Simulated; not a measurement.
PtPb (NiAs type, P6_3/mmc), the unnamed program at the r²SCAN level (PAW), all energies at zero smearing, with the estimated change up to a 700 eV cutoff added, with one set of potentials and settings (totals compare only within such a set). Cell of 4 atoms (2 Pt, 2 Pb): -48916.520 eV.

```csv
element,reference phase,E (eV/atom)
Pt,"Fm-3m, 1 atoms in the cell",-12536.7848
Pb,"Fm-3m, 1 atoms in the cell",-11920.8594
```

Formation energy per atom, worked out: (-48916.520 − 2×(-12536.7848) − 2×(-11920.8594))/4 = -0.308 eV/atom (-30 kJ per mol of atoms), at 0 K, without zero-point energy or fitted corrections.

Measured, for comparison: ΔH_f (eV/atom) -0.36 [room temperature; 298 K; phase assumed; as given in Amanda Wang, Ryan Kingsbury, Matthew McDermott et al., Scientific Reports (2021), doi:10.1038/s41598-021-94550-5] against -0.31. The calculation is for a static lattice.

The first step of the workflow began from a Materials Project structure, measured or hypothetical; the Crystallography Open Database files this formula in space group No. 194, but the cells were not matched. Its standing as an ambient phase is unchecked. The cell was relaxed with r²SCAN under the symmetry of its start; whether a distortion lowers the energy is not shown. No spin polarisation was allowed. The references are the lowest solids computed at this level, not always the standard phases. Spin–orbit coupling is left out wherever it is not named.

Potentials: the later of the program's two PAW sets.
